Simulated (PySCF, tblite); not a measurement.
# CH₂O: fragmentation of the cation, part 4 of 4

tblite 0.8.0 and PySCF 2.14.0. Atoms count from 0.

### Step 34. Single point (CH2O): HF/jun-cc-pV(T+d)Z

Geometry: PBE0-D3(BJ)/def2-SVP, that of another charge or spin state.

Job settings and geometry (Å):

```
{"job": {"kind": "sp", "xc": "HF", "basis": "jun-cc-pV(T+d)Z", "grid": 2}, "charge": 0, "multiplicity": 1}
C     -0.001060     0.007992    -0.022282
O      1.167721    -0.193709    -0.047972
H     -0.725977    -0.859359     0.013770
H     -0.394468     1.068227    -0.034062
```

The log of the run:

```text
final grid: 33160 points
cycle   1  E = -113.8112693858  dE =  2.032e-01  |g| = 6.674e-01  |ddm| = 1.189e+00
cycle   2  E = -113.8562550830  dE = -4.499e-02  |g| = 5.738e-01  |ddm| = 5.158e-01
cycle   3  E = -113.9114241651  dE = -5.517e-02  |g| = 4.594e-02  |ddm| = 2.283e-01
cycle   4  E = -113.9123329757  dE = -9.088e-04  |g| = 1.901e-02  |ddm| = 4.407e-02
cycle   5  E = -113.9125253451  dE = -1.924e-04  |g| = 7.697e-03  |ddm| = 1.888e-02
cycle   6  E = -113.9125770809  dE = -5.174e-05  |g| = 2.597e-03  |ddm| = 1.155e-02
cycle   7  E = -113.9125806754  dE = -3.595e-06  |g| = 3.780e-04  |ddm| = 3.361e-03
cycle   8  E = -113.9125807454  dE = -7.001e-08  |g| = 5.380e-05  |ddm| = 5.080e-04
cycle   9  E = -113.9125807475  dE = -2.019e-09  |g| = 1.052e-05  |ddm| = 9.347e-05
converged SCF energy = -113.9125807475
```

It took 0.22 s on 1 thread of Arm Neoverse V1, shared host.

### Step 35. Single point (CH2O+ (doublet), C=[O+]): HF/jun-cc-pV(T+d)Z

Geometry: PBE0-D3(BJ)/def2-SVP.

Job settings and geometry (Å):

```
{"job": {"kind": "sp", "xc": "HF", "basis": "jun-cc-pV(T+d)Z", "grid": 2}, "charge": 1, "multiplicity": 2}
C     -0.001060     0.007992    -0.022282
O      1.167721    -0.193709    -0.047972
H     -0.725977    -0.859359     0.013770
H     -0.394468     1.068227    -0.034062
```

The log of the run:

```text
final grid: 33160 points
cycle   1  E = -113.5302797028  dE = -5.611e-02  |g| = 2.213e-01  |ddm| = 2.485e-01
cycle   2  E = -113.5468875479  dE = -1.661e-02  |g| = 1.681e-01  |ddm| = 1.418e-01
cycle   3  E = -113.5585213448  dE = -1.163e-02  |g| = 4.600e-02  |ddm| = 6.628e-02
cycle   4  E = -113.5635518959  dE = -5.031e-03  |g| = 2.348e-02  |ddm| = 5.333e-02
cycle   5  E = -113.5651066945  dE = -1.555e-03  |g| = 1.001e-02  |ddm| = 3.803e-02
cycle   6  E = -113.5653137212  dE = -2.070e-04  |g| = 5.496e-03  |ddm| = 1.415e-02
cycle   7  E = -113.5653866430  dE = -7.292e-05  |g| = 3.206e-03  |ddm| = 1.036e-02
cycle   8  E = -113.5654183272  dE = -3.168e-05  |g| = 1.771e-03  |ddm| = 5.858e-03
cycle   9  E = -113.5654330430  dE = -1.472e-05  |g| = 8.096e-04  |ddm| = 5.893e-03
cycle  10  E = -113.5654355361  dE = -2.493e-06  |g| = 3.462e-04  |ddm| = 2.358e-03
cycle  11  E = -113.5654359039  dE = -3.677e-07  |g| = 8.183e-05  |ddm| = 1.212e-03
cycle  12  E = -113.5654359141  dE = -1.024e-08  |g| = 1.753e-05  |ddm| = 1.234e-04
cycle  13  E = -113.5654359145  dE = -3.391e-10  |g| = 4.185e-06  |ddm| = 2.118e-05
converged SCF energy = -113.5654359145
```

Wall time 0.35 s (1 thread of Arm Neoverse V1, shared host).

### Step 36. Single point (CHO+): HF/jun-cc-pV(T+d)Z

Geometry: PBE0-D3(BJ)/def2-SVP.

Job settings and geometry (Å):

```
{"job": {"kind": "sp", "xc": "HF", "basis": "jun-cc-pV(T+d)Z", "grid": 2}, "charge": 1, "multiplicity": 1}
C      0.267800     0.274131    -0.026077
O      1.143585    -0.398517    -0.049053
H     -0.612922     0.950898    -0.002880
```

The log of the run:

```text
final grid: 27792 points
cycle   1  E = -112.8803722072  dE =  7.020e-01  |g| = 6.907e-01  |ddm| = 1.130e+00
cycle   2  E = -112.9529944048  dE = -7.262e-02  |g| = 5.792e-01  |ddm| = 5.372e-01
cycle   3  E = -113.0093421696  dE = -5.635e-02  |g| = 8.286e-02  |ddm| = 2.348e-01
cycle   4  E = -113.0106152442  dE = -1.273e-03  |g| = 1.693e-02  |ddm| = 3.954e-02
cycle   5  E = -113.0107168048  dE = -1.016e-04  |g| = 3.563e-03  |ddm| = 1.403e-02
cycle   6  E = -113.0107224158  dE = -5.611e-06  |g| = 9.791e-04  |ddm| = 3.298e-03
cycle   7  E = -113.0107227222  dE = -3.063e-07  |g| = 1.301e-04  |ddm| = 8.540e-04
cycle   8  E = -113.0107227268  dE = -4.612e-09  |g| = 9.631e-06  |ddm| = 9.751e-05
converged SCF energy = -113.0107227268
```

Wall time 0.17 s (1 thread of Arm Neoverse V1, shared host).

### Step 37. Single point (CO+ (doublet)): HF/jun-cc-pV(T+d)Z

Geometry: PBE0-D3(BJ)/def2-SVP.

Job settings and geometry (Å):

```
{"job": {"kind": "sp", "xc": "HF", "basis": "jun-cc-pV(T+d)Z", "grid": 2}, "charge": 1, "multiplicity": 2}
C      0.051875    -0.008880    -0.017604
O      1.145465    -0.195597    -0.049664
```

The log of the run:

```text
final grid: 22416 points
cycle   1  E = -112.1326323638  dE =  7.727e-01  |g| = 5.014e-01  |ddm| = 8.168e-01
cycle   2  E = -112.2237097326  dE = -9.108e-02  |g| = 4.070e-01  |ddm| = 4.447e-01
cycle   3  E = -112.2852825139  dE = -6.157e-02  |g| = 1.047e-01  |ddm| = 1.925e-01
cycle   4  E = -112.2922884032  dE = -7.006e-03  |g| = 4.072e-02  |ddm| = 6.120e-02
cycle   5  E = -112.2962999977  dE = -4.012e-03  |g| = 2.792e-02  |ddm| = 5.811e-02
cycle   6  E = -112.2989378517  dE = -2.638e-03  |g| = 2.072e-02  |ddm| = 5.210e-02
cycle   7  E = -112.3008573344  dE = -1.919e-03  |g| = 1.613e-02  |ddm| = 4.837e-02
cycle   8  E = -112.3030641452  dE = -2.207e-03  |g| = 7.369e-03  |ddm| = 8.393e-02
cycle   9  E = -112.3034040036  dE = -3.399e-04  |g| = 1.616e-03  |ddm| = 4.571e-02
cycle  10  E = -112.3034031337  dE =  8.698e-07  |g| = 8.582e-04  |ddm| = 5.809e-03
cycle  11  E = -112.3034059680  dE = -2.834e-06  |g| = 2.551e-04  |ddm| = 3.762e-03
cycle  12  E = -112.3034060009  dE = -3.286e-08  |g| = 4.553e-05  |ddm| = 2.990e-04
cycle  13  E = -112.3034060039  dE = -2.993e-09  |g| = 2.047e-05  |ddm| = 8.668e-05
converged SCF energy = -112.3034060039
```

It took 0.28 s on 1 thread of Arm Neoverse V1, shared host.

### Step 38. Fragmentation of the cation: HF/jun-cc-pV(T+d)Z

This step combines the energies above: geometries from PBE0-D3(BJ)/def2-SVP, zero-point and thermal terms from PBE0-D3(BJ)/def2-SVP.

Job settings and geometry (Å):

```
{"job": {"kind": "ms", "cap": 5, "geom": {"xc": "PBE0", "basis": "def2-SVP", "d3": "d3bj", "grid": 1}, "hess": 1, "level": {"xc": "HF", "basis": "jun-cc-pV(T+d)Z"}}, "charge": 0, "multiplicity": 1}
C      0.007208     0.002268    -0.011334
O      1.184402    -0.209219    -0.026818
H     -0.751834    -0.821009     0.007494
H     -0.418274     1.038252    -0.014582
```

Output (the driver's rows laid out field by field):

```text
fragmentation thresholds of the radical cation, HF/jun-cc-pV(T+d)Z // PBE0-D3(BJ)/def2-SVP

row 1
  mz                      29
  route                   bond cut
  ion                     formula CHO, charge 1, multiplicity 1, smiles C#[O+], kept yes, pieces 1, point_group Cinfv
  lost                    formula H, charge 0, multiplicity 2, smiles [H], kept yes, pieces 1
  threshold_ev            10.6813
  electronic_ev           10.9604
  enthalpy                1035.8

row 2
  mz                      28
  route                   H2 lost
  ion                     formula CO, charge 1, multiplicity 2, smiles [C]#[O+], kept yes, pieces 1, point_group Cinfv
  lost                    formula H2, charge 0, multiplicity 1, smiles [H][H], kept yes, pieces 1, point_group Dinfh
  threshold_ev            12.6798
  electronic_ev           12.9906
  enthalpy                1230.76
  flags                   spin_contaminated
```

It took 1.9 s on 1 thread of Arm Neoverse V1, shared host.

Some single points behind these values are not shown above.

From this job:

```tsv
quantity	value
vertical ionisation	9.48 eV
adiabatic ionisation	9.39 eV
```

Thresholds above the neutral molecule, for the routes that were computed (an m/z can be reached lower by another route):

```tsv
m/z	ion	lost	route	eV
29	C#[O+]	[H]	bond cut	10.68
28	[C]#[O+]	[H][H]	H2 lost	12.68
```

### Step 39. Summary of results

What follows sums up all 4 parts.

```
                                               quantity                     value
              strongest single infrared mode (GFN2-xTB)     1806 cm⁻¹, 151 km/mol
                           zero-point energy (GFN2-xTB)             16.0 kcal/mol
                                            point group                       C2v
                   rotational constants (main isotopes)  281.04, 39.13, 34.35 GHz
  vertical ionisation (step 17, B3LYP-D3(BJ)/def2-TZVP)                  10.86 eV
 adiabatic ionisation (step 17, B3LYP-D3(BJ)/def2-TZVP)                  10.77 eV
                                        lowest fragment        m/z 29 at 12.14 eV
 vertical ionisation (step 24, CCSD(T)/jun-cc-pV(T+d)Z)                  10.87 eV
adiabatic ionisation (step 24, CCSD(T)/jun-cc-pV(T+d)Z)                  10.79 eV
                                        lowest fragment        m/z 29 at 11.81 eV
     vertical ionisation (step 31, MP2/jun-cc-pV(T+d)Z)                  11.31 eV
    adiabatic ionisation (step 31, MP2/jun-cc-pV(T+d)Z)                  11.21 eV
                                        lowest fragment        m/z 29 at 11.56 eV
      vertical ionisation (step 38, HF/jun-cc-pV(T+d)Z)                   9.48 eV
     adiabatic ionisation (step 38, HF/jun-cc-pV(T+d)Z)                   9.39 eV
                                        lowest fragment        m/z 29 at 10.68 eV
```

What this shows: All 6 modes are real, so the xTB geometry is a minimum. The strongest single mode, at 1806 cm⁻¹, moves mainly C0 and O1. Unscaled tight-binding wavenumbers are off by several per cent, some by more. Its intensities can rank the bands wrongly. Relaxing lowered the energy by 0.011 eV in 2 steps; the close pair that moved most is C0–H3, from 1.103 to 1.120 Å (PBE0/def2-SVP). At B3LYP-D3(BJ)/def2-TZVP the lowest of the channels listed gives m/z 29; these are thermochemical thresholds for the fragments as drawn, without barriers or kinetic shifts, and lower isomers or channels can be missing. In steps 23, 30, 37 the state is spin-contaminated. At CCSD(T)/jun-cc-pV(T+d)Z the lowest of the channels listed gives m/z 29; these are thermochemical thresholds for the fragments as drawn, without barriers or kinetic shifts, and lower isomers or channels can be missing. At MP2/jun-cc-pV(T+d)Z the lowest of the channels listed gives m/z 29; these are thermochemical thresholds for the fragments as drawn, without barriers or kinetic shifts, and lower isomers or channels can be missing. At HF/jun-cc-pV(T+d)Z the lowest of the channels listed gives m/z 29; these are thermochemical thresholds for the fragments as drawn, without barriers or kinetic shifts, and lower isomers or channels can be missing. Hartree-Fock lacks correlation, so its bond and fragment energies are far off.

Measured vertical value: 10.88 eV (NIST CCCBDB values in ase.data.cccbdb_ip); the calculated vertical value at B3LYP-D3(BJ)/def2-TZVP, 10.86 eV, differs by -0.02 eV.

A measured adiabatic value is 10.88 eV (NIST CCCBDB values in ase.data.cccbdb_ip). The calculated adiabatic value at B3LYP-D3(BJ)/def2-TZVP of 10.77 eV is off by -0.11 eV.
